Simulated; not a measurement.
We consider CaCl2 (Pnnm, No. 58), described by PBE0 (PAW).

Settings: plane-wave cutoff 500 eV, 6×4×4 k mesh (along the axes of the cell as run), gaussian smearing 0.02 eV, scalar-relativistic PAW data made under PBE.

Cell (relaxed with r²SCAN):

```
CELL_PARAMETERS angstrom
      4.15276     0.00000     0.00000
      0.00000     6.25097     0.00000
      0.00000     0.00000     6.48997
ATOMIC_POSITIONS crystal
  Ca 0.00000 0.00000 0.00000
  Ca 0.50000 0.50000 0.50000
  Cl 0.00000 0.27215 0.33252
  Cl 0.50000 0.77215 0.16748
  Cl 0.50000 0.22785 0.83252
  Cl 0.00000 0.72785 0.66748
```

Task: Estimate the band gap that the calculation returns.

Result: 
- band gap = 7.79 eV (on the SCF k mesh)

Measured, for comparison: band gap 6.9 eV (temperature not stated, not corrected to a static lattice; as tabulated in Aguado et al. (1999), arXiv:cond-mat/9901145). Computed (rounded) less measured: band gap +0.89 eV.

Note: cell and atoms aren't relaxed at this level (pressure 0.4 GPa).

Computed values are for the static lattice.

Computing time: very roughly 10 core-minutes.
